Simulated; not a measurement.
TaCo2 (cubic Laves (MgCu2 type), space group No. 227), plane-wave PAW PBE, all energies at zero smearing, with the estimated change up to a 700 eV cutoff added, with one set of potentials and settings (totals compare only within such a set). Cell of 6 atoms (4 Co, 2 Ta): -40370.489 eV.

```json
[
 {"element": "Co", "reference phase": "P6_3/mmc, 2 atoms in the cell, spin-polarised", "E (eV/atom)": "-5126.1559"},
 {"element": "Ta", "reference phase": "Im-3m, 1 atoms in the cell", "E (eV/atom)": "-9932.2522"}
]
```

Formation energy per atom, worked out: (-40370.489 − 4×(-5126.1559) − 2×(-9932.2522))/6 = -0.227 eV/atom (-22 kJ per mol of atoms), at 0 K, without zero-point energy or fitted corrections.

Measured, for comparison: ΔH_f (eV/atom) -0.07 [room temperature; 298 K; as given in Amanda Wang, Ryan Kingsbury, Matthew McDermott et al., Scientific Reports (2021), doi:10.1038/s41598-021-94550-5] against -0.23. The calculation is for a static lattice.

Space group Fd-3m (cubic Laves (MgCu2 type)). The workflow started from an entry of the Crystallography Open Database (COD). Its standing as an ambient phase is unchecked. The cell was relaxed with PBE under the symmetry of its start; its stability against distortions is not shown here. Spin order of the final state: ferromagnetic, the only order run, not a proven ground state. The references are the lowest solids computed at this level, not always the standard phases. Spin–orbit coupling is left out wherever it is not named.

Potentials: the later of the program's two PAW sets.
